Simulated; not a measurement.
# The cluster CuO2 (doublet): a spread of methods and bases

Aim: run the cluster CuO2 (doublet) under a spread of inputs, and see what each costs and gives.

Program: an electronic-structure code, Gaussian basis. Level of theory: the settings change from run to run. These are calculated values, not measurements.

### 1 The molecule

An earlier r2SCAN-D4 in a triple-zeta def2 set relaxation fixed the geometry.

3 atoms, charge 0, spin multiplicity 2.

Atoms are counted from 1 here; the program's logs count them from 0.

Bond lengths: Cu1–O3 1.871 Å, O2–O3 1.272 Å. Angles: Cu1–O3–O2 117.1°.

### 2 PBE0/aug-cc-pVDZ

Options: restricted open-shell orbitals, D3(BJ) with three-body dispersion, relativity set to scalar.

Contents of in.yaml:

```yaml
crystal:
  periodic: [false, false, false]
  atoms:
    - {symbol: Cu, position_ang: [-0.672232, -1.043450, 0.823068]}
    - {symbol: O, position_ang: [0.677778, 1.033599, -0.250898]}
    - {symbol: O, position_ang: [-0.005547, 0.009851, -0.572180]}
basis:
  gaussian: {orbitals: aug-cc-pVDZ}
magnetization: {spin_polarized: false, initial_magnetization: 1}
hamiltonian: {xc: {name: PBE0}, dispersion: d3bjatm, pseudopotentials: {relativity: scalar}}
```

On the command line:

```
dft run in.yaml --threads 2 --pin off --events-out ev --progress --plain --max-ram 4352MiB
```

Output:

```text
Functional definition: PBE0
  name "PBE0"
  cite "Adamo & Barone, J. Chem. Phys. 110, 6158 (1999) doi:10.1063/1.478522"
  cite "Perdew, Burke & Ernzerhof, Phys. Rev. Lett. 77, 3865 (1996) doi:10.1103/PhysRevLett.77.3865"
  parent pbe
  parameter a = 0.25
  parameter kappa = 0.804
  parameter beta = 0.06672455060314922
  exchange = (1 - a)*pbe_x(kappa = kappa, mu = beta*pi^2/3) + a*exact_x
  correlation = pbe_c(beta = beta)
1026 factors; their error is unknown
mean field evaluation 1: about -49031.3668 eV, gradient 6.2e1 eV
mean field evaluation 2: about -48977.6873 eV, gradient 2.1e2 eV
mean field evaluation 4: about -49026.7544 eV, gradient 5.0e1 eV
mean field evaluation 8: about -49036.1579 eV, gradient 5.2e-1 eV
mean field evaluation 16: about -49036.3599 eV, gradient 8.7e-4 eV
mean field evaluation 32: about -49036.3542 eV, gradient 6.2e-1 eV
mean field evaluation 64: about -49034.2616 eV, gradient 9.8e-1 eV
mean field -49036.35991472 eV, -1802.0529888273 hartree, gradient 1.8e-5 eV, S^2 0.750000; 3 other end points of the search recorded, 0 dependent functions left out
reference -49036.35994893 eV, -1802.0529900846 hartree; 23, 22 occupied and 82, 83 virtual orbitals, 1026 factors
Total energy: -49036.38749411 eV, -1802.0540023512 hartree
Relativity: scalar
```

Wall time 6.5 s (2 threads of Arm Neoverse V2, shared host).

### 3 r2SCAN0/def2-mTZVPP

Set apart from the defaults: D3(BJ) dispersion.

Contents of in.yaml:

```yaml
crystal:
  periodic: [false, false, false]
  atoms:
    - {symbol: Cu, position_ang: [-0.672232, -1.043450, 0.823068]}
    - {symbol: O, position_ang: [0.677778, 1.033599, -0.250898]}
    - {symbol: O, position_ang: [-0.005547, 0.009851, -0.572180]}
basis:
  gaussian: {orbitals: def2-mTZVPP}
magnetization: {spin_polarized: true, initial_magnetization: 1}
hamiltonian: {xc: {name: r2SCAN0}, dispersion: d3bj}
```

The command is unchanged.

Output:

```text
Warning: the engine holds no damping parameters fitted to this dispersion correction and functional, so the run takes those fitted to r2scan0 beside the three-body term, which d3bj leaves out (hamiltonian.dispersion, under Limitations)
Functional definition: r2SCAN0
  name "r2SCAN0"
  cite "Bursch, Neugebauer, Ehlert & Grimme, J. Chem. Phys. 156, 134105 (2022) doi:10.1063/5.0086040"
  cite "Furness, Kaplan, Ning, Perdew & Sun, J. Phys. Chem. Lett. 11, 8208 (2020) doi:10.1021/acs.jpclett.0c02405"
  cite "Furness, Kaplan, Ning, Perdew & Sun, J. Phys. Chem. Lett. 11, 9248 (2020) doi:10.1021/acs.jpclett.0c03077"
  parent r2scan
  parameter a = 0.25
  parameter k0 = 0.174
  parameter k1 = 0.065
  parameter a1 = 4.9479
  exchange = (1 - a)*r2scan_x(k0 = k0, k1 = k1, a1 = a1) + a*exact_x
  correlation = r2scan_c
801 factors; integrals over basis functions are off by at most 1.0e-3 eV
mean field evaluation 1: about -48723.1867 eV, gradient 4.7e1 eV
mean field evaluation 2: about -48694.2213 eV, gradient 1.4e2 eV
mean field evaluation 4: about -48727.6211 eV, gradient 7.9e0 eV
mean field evaluation 8: about -48727.8942 eV, gradient 4.2e-1 eV
mean field evaluation 16: about -48727.9230 eV, gradient 4.3e-2 eV
mean field evaluation 32: about -48720.4069 eV, gradient 2.2e1 eV
mean field evaluation 64: about -48727.8838 eV, gradient 2.6e0 eV
mean field -48727.92308386 eV, -1790.7181443594 hartree, gradient 2.4e-5 eV, S^2 1.023074; 6 other end points of the search recorded, 0 dependent functions left out
reference -48727.92310101 eV, -1790.7181449895 hartree; 23, 22 occupied and 58, 59 virtual orbitals, 801 factors
Total energy: -48727.93247306 eV, -1790.7184894061 hartree
```

Wall time 15 s (2 threads of Arm Neoverse V2, shared host).

⟨S²⟩ 1.023. The spin excess of 0.27 shows a contaminated determinant.

### 4 wB97/STO-3G

This run has atoms shaken by 0.15 Å.

Contents of in.yaml:

```yaml
crystal:
  periodic: [false, false, false]
  atoms:
    - {symbol: Cu, position_ang: [-0.731148, -1.051970, 0.631599]}
    - {symbol: O, position_ang: [0.898848, 1.016953, -0.378365]}
    - {symbol: O, position_ang: [0.219705, 0.140771, -0.337397]}
basis:
  gaussian: {orbitals: STO-3G}
magnetization: {spin_polarized: true, initial_magnetization: 1}
hamiltonian: {xc: {name: wB97}}
scf: {omitted_lower_state_checks: [starts]}
```

Launched as before.

Output:

```text
Functional definition: wB97
  name "wB97"
  cite "Chai & Head-Gordon, J. Chem. Phys. 128, 084106 (2008) doi:10.1063/1.2834918"
  cite "Becke, J. Chem. Phys. 107, 8554 (1997) doi:10.1063/1.475007"
  parameter omega = 0.4/bohr
  parameter cx1 = 1.13116
  parameter cx2 = -2.74915
  parameter cx3 = 12.0900
  parameter cx4 = -5.71642
  parameter css1 = -2.55352
  parameter css2 = 11.8926
  parameter css3 = -26.9452
  parameter css4 = 17.0927
  parameter cos1 = 3.99051
  parameter cos2 = -17.0066
  parameter cos3 = 1.07292
  parameter cos4 = 8.88211
  # The coefficients of nought are those of the uniform gas.
  exchange = spin_sum(e_x_unif_sr(omega)*poly(b97_u_x, 1, cx1, cx2, cx3, cx4)) + exact_x_lr(omega)
  correlation = spin_sum(e_c_pw_same_spin*poly(b97_u_same, 1, css1, css2, css3, css4))
      + integral(e_c_pw_opposite_spin*poly(b97_u_opposite, 1, cos1, cos2, cos3, cos4))
these checks for a lower state are left out or cut short: starts
300 factors; integrals over basis functions are off by at most 1.0e-3 eV
98 factors; integrals over basis functions are off by at most 7.9e-6 eV
mean field evaluation 1: about -47665.3053 eV, gradient 1.7e2 eV
mean field evaluation 2: about -47674.7534 eV, gradient 8.2e1 eV
mean field evaluation 4: about -48055.3208 eV, gradient 8.7e1 eV
mean field evaluation 8: about -48084.1737 eV, gradient 5.8e1 eV
mean field evaluation 16: about -48159.6245 eV, gradient 4.4e0 eV
mean field evaluation 32: about -48162.3771 eV, gradient 2.5e-5 eV
mean field evaluation 64: about -48162.3856 eV, gradient 8.9e-6 eV
a density is far from that of the atoms, so the factors are made again for it
313 factors; integrals over basis functions are off by at most 2.5e-5 eV
102 factors; integrals over basis functions are off by at most 3.8e-6 eV
mean field -48162.38532380 eV, -1769.9350150125 hartree, gradient 8.3e-6 eV, S^2 2.267766; 0 other end points of the search recorded, 0 dependent functions left out
reference -48162.38531926 eV, -1769.9350148455 hartree; 23, 22 occupied and 5, 6 virtual orbitals, 313 factors
Total energy: -48162.38531926 eV, -1769.9350148455 hartree
Checks for a lower state left out: starts
```

Run time: 54 s. Hardware: 2 threads of Arm Neoverse V2, shared host.

⟨S²⟩ 2.268. The spin excess of 1.52 shows a contaminated determinant.

### 5 PBE0/pcseg-2

Options: atoms shaken by 0.08 Å, the search for lower states set to light.

Contents of in.yaml:

```yaml
crystal:
  periodic: [false, false, false]
  atoms:
    - {symbol: Cu, position_ang: [-0.708042, -0.967782, 0.871592]}
    - {symbol: O, position_ang: [0.812255, 0.998441, -0.170900]}
    - {symbol: O, position_ang: [0.028674, 0.064201, -0.609592]}
basis:
  gaussian: {orbitals: pcseg-2}
magnetization: {spin_polarized: true, initial_magnetization: 1}
hamiltonian: {xc: {name: PBE0}}
scf: {lower_state_search: light}
output: {forces: true}
```

The command is unchanged.

Output:

```text
Functional definition: PBE0
  name "PBE0"
  cite "Adamo & Barone, J. Chem. Phys. 110, 6158 (1999) doi:10.1063/1.478522"
  cite "Perdew, Burke & Ernzerhof, Phys. Rev. Lett. 77, 3865 (1996) doi:10.1103/PhysRevLett.77.3865"
  parent pbe
  parameter a = 0.25
  parameter kappa = 0.804
  parameter beta = 0.06672455060314922
  exchange = (1 - a)*pbe_x(kappa = kappa, mu = beta*pi^2/3) + a*exact_x
  correlation = pbe_c(beta = beta)
827 factors; their error is unknown
mean field evaluation 1: about -48717.8591 eV, gradient 4.2e1 eV
mean field evaluation 2: about -48682.8950 eV, gradient 1.3e2 eV
mean field evaluation 4: about -48721.7751 eV, gradient 1.3e1 eV
mean field evaluation 8: about -48722.4536 eV, gradient 3.2e-1 eV
mean field evaluation 16: about -48722.7398 eV, gradient 4.0e-3 eV
mean field evaluation 32: about -48722.5838 eV, gradient 1.0e0 eV
mean field -48722.73975116 eV, -1790.5276603959 hartree, gradient 2.3e-5 eV, S^2 0.928608; 3 other end points of the search recorded, 0 dependent functions left out
the calculation of the forces begins
reference -48722.73977619 eV, -1790.5276613159 hartree; 23, 22 occupied and 93, 94 virtual orbitals, 827 factors
Total energy: -48722.73977619 eV, -1790.5276613159 hartree
Atom 0 at    -0.708042    -0.967782     0.871592 Å, force     0.189844     0.277507    -0.524378 eV/Å
Atom 1 at     0.812255     0.998441    -0.170900 Å, force    -0.614754    -0.722069    -0.478331 eV/Å
Atom 2 at     0.028674     0.064201    -0.609592 Å, force     0.424910     0.444562     1.002709 eV/Å
Dipole moment:    -0.441354    -0.593121     0.577667 e Å
```

Run time: 4.4 s. Hardware: 2 threads of Arm Neoverse V2, shared host.

Largest force 1.176 eV/Å, dipole 4.51 D, ⟨S²⟩ 0.929. The spin excess of 0.18 shows a contaminated determinant.

### 6 PBE0-DH/def2-SVP

This run has high accuracy.

Contents of in.yaml:

```yaml
crystal:
  periodic: [false, false, false]
  atoms:
    - {symbol: Cu, position_ang: [-0.672232, -1.043450, 0.823068]}
    - {symbol: O, position_ang: [0.677778, 1.033599, -0.250898]}
    - {symbol: O, position_ang: [-0.005547, 0.009851, -0.572180]}
basis:
  gaussian: {orbitals: def2-SVP}
magnetization: {spin_polarized: true, initial_magnetization: 1}
hamiltonian: {xc: {name: PBE0-DH}}
accuracy: high
output: {forces: true}
```

The command is unchanged.

Output:

```text
Functional definition: PBE0-DH
  name "PBE0-DH"
  cite "Brémond & Adamo, J. Chem. Phys. 135, 024106 (2011) doi:10.1063/1.3604569"
  cite "Perdew, Burke & Ernzerhof, Phys. Rev. Lett. 77, 3865 (1996) doi:10.1103/PhysRevLett.77.3865"
  parameter a = 1/2
  parameter c = 1/8
  exchange = (1 - a)*pbe_x + a*exact_x
  correlation = (1 - c)*pbe_c + c*(mp2_os + mp2_ss)
1207 factors; integrals over basis functions are off by at most 4.3e-9 eV
mean field evaluation 1: about -48699.6098 eV, gradient 3.5e1 eV
mean field evaluation 2: about -48699.7951 eV, gradient 3.5e1 eV
mean field evaluation 4: about -48703.2918 eV, gradient 5.6e0 eV
mean field evaluation 8: about -48703.4508 eV, gradient 6.7e-1 eV
mean field evaluation 16: about -48703.4646 eV, gradient 4.5e-2 eV
mean field evaluation 32: about -48703.4649 eV, gradient 1.0e-5 eV
mean field evaluation 64: about -48703.4631 eV, gradient 1.3e-1 eV
mean field -48703.46490790 eV, -1789.8193229712 hartree, gradient 6.5e-8 eV, S^2 0.835545; 4 other end points of the search recorded, 0 dependent functions left out
7 core orbitals not correlated: weight in the atoms' cores, before any rotation towards them, 1.000 or more for the frozen orbitals, at most 0.000 for the correlated occupied ones
reference -48703.46491051 eV, -1789.8193230672 hartree; 16, 15 occupied and 36, 37 virtual orbitals, 1207 factors
second order -24.48587744 eV of doubles, -0.00000000 eV of singles
the calculation of the forces begins
Total energy: -48706.52564519 eV, -1789.9318029921 hartree
Atom 0 at    -0.672232    -1.043450     0.823068 Å, force     0.020622     0.027919     0.103067 eV/Å
Atom 1 at     0.677778     1.033599    -0.250898 Å, force    -0.024741    -0.041616     0.131032 eV/Å
Atom 2 at    -0.005547     0.009851    -0.572180 Å, force     0.004119     0.013697    -0.234100 eV/Å
Dipole moment:    -0.483225    -0.752968     0.682531 e Å
```

Run time: 16 s. Hardware: 2 threads of Arm Neoverse V2, shared host.

Largest force 0.235 eV/Å, dipole 5.41 D, ⟨S²⟩ 0.836.

### 7 PBE/STO-3G

Set apart from the defaults: multiplicity 4, atoms shaken by 0.15 Å.

Contents of in.yaml:

```yaml
crystal:
  periodic: [false, false, false]
  atoms:
    - {symbol: Cu, position_ang: [-0.816522, -0.957571, 0.652245]}
    - {symbol: O, position_ang: [0.633835, 0.992036, -0.196528]}
    - {symbol: O, position_ang: [-0.041560, -0.074951, -0.596300]}
basis:
  gaussian: {orbitals: STO-3G}
magnetization: {spin_polarized: true, initial_magnetization: 3}
hamiltonian: {xc: {name: PBE}}
scf: {omitted_lower_state_checks: [starts]}
output: {forces: true}
```

Launched as before.

Output:

```text
Functional definition: PBE
  name "PBE"
  cite "Perdew, Burke & Ernzerhof, Phys. Rev. Lett. 77, 3865 (1996) doi:10.1103/PhysRevLett.77.3865"
  parent pbe
  parameter kappa = 0.804
  parameter beta = 0.06672455060314922
  exchange = pbe_x(kappa = kappa, mu = beta*pi^2/3)
  correlation = pbe_c(beta = beta)
these checks for a lower state are left out or cut short: starts
301 factors; integrals over basis functions are off by at most 8.7e-4 eV
mean field evaluation 1: about -47650.6171 eV, gradient 8.6e1 eV
mean field evaluation 2: about -47648.6131 eV, gradient 9.0e1 eV
mean field evaluation 4: about -48083.7142 eV, gradient 7.4e1 eV
mean field evaluation 8: about -48077.3110 eV, gradient 6.7e1 eV
mean field evaluation 16: about -48150.3829 eV, gradient 4.6e-2 eV
mean field evaluation 32: about -48150.5621 eV, gradient 1.5e-4 eV
a density is far from that of the atoms, so the factors are made again for it
317 factors; integrals over basis functions are off by at most 2.5e-5 eV
mean field -48150.56175975 eV, -1769.5005070478 hartree, gradient 3.1e-6 eV, S^2 3.779664; 0 other end points of the search recorded, 0 dependent functions left out
the calculation of the forces begins
reference -48150.56177780 eV, -1769.5005077113 hartree; 24, 21 occupied and 4, 7 virtual orbitals, 317 factors
Total energy: -48150.56177780 eV, -1769.5005077113 hartree
Atom 0 at    -0.816522    -0.957571     0.652245 Å, force     1.362946     1.511609    -2.399111 eV/Å
Atom 1 at     0.633835     0.992036    -0.196528 Å, force     2.079556     3.238603     0.997683 eV/Å
Atom 2 at    -0.041560    -0.074951    -0.596300 Å, force    -3.442502    -4.750212     1.401429 eV/Å
Dipole moment:     0.112626     0.123888    -0.203361 e Å
Checks for a lower state left out: starts
```

Run time: 4.4 s. Hardware: 2 threads of Arm Neoverse V2, shared host.

Largest force 6.032 eV/Å, dipole 1.27 D, ⟨S²⟩ 3.780.

### 8 HSE06/STO-3G

Set apart from the defaults: charge +1, multiplicity 1, high accuracy.

Contents of in.yaml:

```yaml
crystal:
  periodic: [false, false, false]
  atoms:
    - {symbol: Cu, position_ang: [-0.672232, -1.043450, 0.823068]}
    - {symbol: O, position_ang: [0.677778, 1.033599, -0.250898]}
    - {symbol: O, position_ang: [-0.005547, 0.009851, -0.572180]}
basis:
  gaussian: {orbitals: STO-3G}
total_charge: 1
hamiltonian: {xc: {name: HSE06}}
accuracy: high
scf: {omitted_lower_state_checks: [starts]}
```

Launched as before.

Output:

```text
Functional definition: HSE06
  name "HSE06"
  cite "Heyd, Scuseria & Ernzerhof, J. Chem. Phys. 118, 8207 (2003) doi:10.1063/1.1564060"
  cite "Krukau, Vydrov, Izmaylov & Scuseria, J. Chem. Phys. 125, 224106 (2006) doi:10.1063/1.2404663"
  cite "Heyd & Scuseria, J. Chem. Phys. 120, 7274 (2004) doi:10.1063/1.1668634"
  cite "Ernzerhof & Perdew, J. Chem. Phys. 109, 3313 (1998) doi:10.1063/1.476928"
  cite "Perdew, Burke & Ernzerhof, Phys. Rev. Lett. 77, 3865 (1996) doi:10.1103/PhysRevLett.77.3865"
  parent pbe
  parameter a = 0.25
  parameter omega = 0.11/bohr
  # The whole range is PBE's own exchange, as in plane waves. The composition of these papers is wPBEh.
  exchange = pbe_x - a*pbe_x_sr(omega) + a*exact_x_sr(omega)
  correlation = pbe_c
these checks for a lower state are left out or cut short: starts
410 factors; integrals over basis functions are off by at most 1.4e-8 eV
49 factors; integrals over basis functions are off by at most 8.8e-10 eV
mean field evaluation 1: about -47507.3939 eV, gradient 1.6e2 eV
mean field evaluation 2: about -47615.5894 eV, gradient 1.0e2 eV
mean field evaluation 4: about -47888.2432 eV, gradient 1.5e2 eV
mean field evaluation 8: about -47888.1531 eV, gradient 1.5e2 eV
mean field evaluation 16: about -48141.2349 eV, gradient 2.8e0 eV
mean field -48140.88374885 eV, -1769.1448467072 hartree, gradient 2.8e-8 eV, S^2 0.000000; 0 other end points of the search recorded, 0 dependent functions left out
reference -48140.88375065 eV, -1769.1448467734 hartree; 22, 22 occupied and 6, 6 virtual orbitals, 410 factors
Total energy: -48140.88375065 eV, -1769.1448467734 hartree
Checks for a lower state left out: starts
```

Wall time 4 s (2 threads of Arm Neoverse V2, shared host).

### 9 wB97M-V/def2-TZVP

Set apart from the defaults: charge +1, multiplicity 1, unrestricted orbitals.

Changes to in.yaml since step 8:

```diff
@@ -7,6 +7,7 @@
 basis:
-  gaussian: {orbitals: STO-3G}
+  gaussian: {orbitals: def2-TZVP}
 total_charge: 1
-hamiltonian: {xc: {name: HSE06}}
-accuracy: high
+magnetization: {spin_polarized: true, initial_magnetization: 0}
+hamiltonian: {xc: {name: wB97M-V}}
 scf: {omitted_lower_state_checks: [starts]}
+output: {forces: true}
```

Launched as before.

Output:

```text
Functional definition: wB97M-V
  name "wB97M-V"
  cite "Mardirossian & Head-Gordon, J. Chem. Phys. 144, 214110 (2016) doi:10.1063/1.4952647"
  cite "Becke, J. Chem. Phys. 107, 8554 (1997) doi:10.1063/1.475007"
  cite "Vydrov & Van Voorhis, J. Chem. Phys. 133, 244103 (2010) doi:10.1063/1.3521275"
  # Of w^i u^j: cxij and so on, Table III.
  parameter omega = 0.3/bohr
  parameter cx = 0.15
  parameter cx01 = 1.007
  parameter cx10 = 0.259
  parameter css00 = 0.443
  parameter css04 = -1.437
  parameter css10 = -4.535
  parameter css20 = -3.390
  parameter css43 = 4.278
  parameter cos00 = 1.000
  parameter cos10 = 1.358
  parameter cos20 = 2.924
  parameter cos21 = -8.812
  parameter cos60 = -1.390
  parameter cos61 = 9.142
  parameter b = 6.0
  parameter c = 0.01
  gx(w, u) = 1 - cx + cx01*u + cx10*w
  gss(w, u) = css00 + css04*u^4 + css10*w + css20*w^2 + css43*w^4*u^3
  gos(w, u) = cos00 + cos10*w + (cos20 + cos21*u)*w^2 + (cos60 + cos61*u)*w^6
  exchange = spin_sum(e_x_unif_sr(omega)*gx(b97_w, b97_u_x)) + cx*exact_x_sr(omega) + exact_x_lr(omega)
  correlation = spin_sum(e_c_pw_mod_same_spin*gss(b97_w, b97_u_same))
      + integral(e_c_pw_mod_opposite_spin*gos(b97_w_opposite, b97_u_opposite)) + vv10(b, c)
these checks for a lower state are left out or cut short: starts
833 factors; their error is unknown
134 factors; integrals over basis functions are off by at most 5.3e-5 eV
mean field evaluation 1: about -48705.0629 eV, gradient 9.9e1 eV
mean field evaluation 2: about -48377.4511 eV, gradient 4.0e2 eV
mean field evaluation 4: about -48719.7144 eV, gradient 1.4e1 eV
mean field evaluation 8: about -48720.1811 eV, gradient 2.3e-1 eV
mean field evaluation 16: about -48720.1938 eV, gradient 4.4e-3 eV
mean field evaluation 32: about -48720.9119 eV, gradient 7.4e-5 eV
mean field -48720.91188287 eV, -1790.4604874755 hartree, gradient 1.6e-9 eV, S^2 0.991012; 1 other end points of the search recorded, 0 dependent functions left out
the calculation of the forces begins
reference -48720.91192205 eV, -1790.4604889151 hartree; 22, 22 occupied and 85, 85 virtual orbitals, 833 factors
Total energy: -48720.91192205 eV, -1790.4604889151 hartree
Atom 0 at    -0.672232    -1.043450     0.823068 Å, force    -0.404629    -0.635938     0.742104 eV/Å
Atom 1 at     0.677778     1.033599    -0.250898 Å, force    -2.259100    -3.381294    -1.164331 eV/Å
Atom 2 at    -0.005547     0.009851    -0.572180 Å, force     2.663729     4.017232     0.422228 eV/Å
Dipole moment:    -0.198500    -0.311543     0.350543 e Å
Checks for a lower state left out: starts
```

Run time: 56 s. Hardware: 2 threads of Arm Neoverse V2, shared host.

Largest force 4.839 eV/Å, ⟨S²⟩ 0.991. The spin excess of 0.99 shows a contaminated determinant.

### 10 B3LYP5/def2-SVP

Options: charge +1, multiplicity 1.

Contents of in.yaml:

```yaml
crystal:
  periodic: [false, false, false]
  atoms:
    - {symbol: Cu, position_ang: [-0.672232, -1.043450, 0.823068]}
    - {symbol: O, position_ang: [0.677778, 1.033599, -0.250898]}
    - {symbol: O, position_ang: [-0.005547, 0.009851, -0.572180]}
basis:
  gaussian: {orbitals: def2-SVP}
total_charge: 1
hamiltonian: {xc: {name: B3LYP5}}
output: {forces: true}
```

Same command.

Output:

```text
Functional definition: B3LYP5
  name "B3LYP5"
  cite "Stephens, Devlin, Chabalowski & Frisch, J. Phys. Chem. 98, 11623 (1994) doi:10.1021/j100096a001"
  cite "Becke, Phys. Rev. A 38, 3098 (1988) doi:10.1103/PhysRevA.38.3098"
  cite "Lee, Yang & Parr, Phys. Rev. B 37, 785 (1988) doi:10.1103/PhysRevB.37.785"
  cite "Vosko, Wilk & Nusair, Can. J. Phys. 58, 1200 (1980) doi:10.1139/p80-159"
  parameter a0 = 0.2
  parameter ax = 0.72
  parameter ac = 0.81
  exchange = (1 - a0 - ax)*slater_x + ax*b88_x + a0*exact_x
  correlation = (1 - ac)*vwn5_c + ac*lyp_c
609 factors; integrals over basis functions are off by at most 4.7e-4 eV
mean field evaluation 1: about -48695.2363 eV, gradient 9.2e1 eV
mean field evaluation 2: about -48184.0307 eV, gradient 4.4e2 eV
mean field evaluation 4: about -48655.5472 eV, gradient 1.5e2 eV
mean field evaluation 8: about -48708.4901 eV, gradient 4.3e-1 eV
mean field evaluation 16: about -48708.5689 eV, gradient 1.2e-3 eV
mean field evaluation 32: about -48708.5689 eV, gradient 2.8e-6 eV
mean field -48708.56889927 eV, -1790.0068911943 hartree, gradient 2.8e-6 eV, S^2 0.000000; 1 other end points of the search recorded, 0 dependent functions left out
the calculation of the forces begins
reference -48708.56914740 eV, -1790.0069003131 hartree; 22, 22 occupied and 37, 37 virtual orbitals, 609 factors
Total energy: -48708.56914740 eV, -1790.0069003131 hartree
Atom 0 at    -0.672232    -1.043450     0.823068 Å, force    -0.330522    -0.516577     0.515549 eV/Å
Atom 1 at     0.677778     1.033599    -0.250898 Å, force    -1.936794    -2.896197    -1.082513 eV/Å
Atom 2 at    -0.005547     0.009851    -0.572180 Å, force     2.267316     3.412775     0.566964 eV/Å
Dipole moment:    -0.254585    -0.399108     0.435170 e Å
```

Wall time 1.2 s (2 threads of Arm Neoverse V2, shared host).

Largest force 4.136 eV/Å.

[end of part 1 of 2]
